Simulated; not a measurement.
LiTaO₃ (R3c, No. 161) was calculated with r²SCAN+rVV10 (PAW).

Settings: plane-wave cutoff 560 eV, 8×8×8 k mesh, Fermi–Dirac smearing 0.01 eV, scalar-relativistic PAW data made under PBE.

Cell (relaxed at this level):

```xyz
10
Lattice="2.5574 1.4765 4.5863 -2.5574 1.4765 4.5863 0.0000 -2.9530 4.5863" Properties=species:S:1:pos:R:3 pbc="T T T"
Li     0.0000     0.0000     9.8672
Li     0.0000     0.0000     2.9878
Ta     0.0000     0.0000     0.0077
Ta     0.0000     0.0000     6.8872
O      0.9951     1.3257     5.9351
O     -1.6456     0.1990     5.9351
O      0.6505    -1.5247     5.9351
O     -0.6505     1.4284     8.2283
O      1.5623    -0.1508     8.2283
O     -0.9117    -1.2775     8.2283
```

**Question.** Predict the band gap and smallest direct gap on the k points sampled.

**Answer.** 
* **band gap**: 4.39 eV
* **smallest direct gap on the k points sampled**: 4.41 eV

Measured, for comparison: band gap 3.93 eV (temperature not stated, no zero-point or thermal correction, experimental column, as cited; as tabulated in Simsek et al. (2012), arXiv:1204.4024).

Spin–orbit coupling is not included.

The computed numbers hold no vibrational or temperature effects.

It cost roughly 40 core-seconds of CPU time.
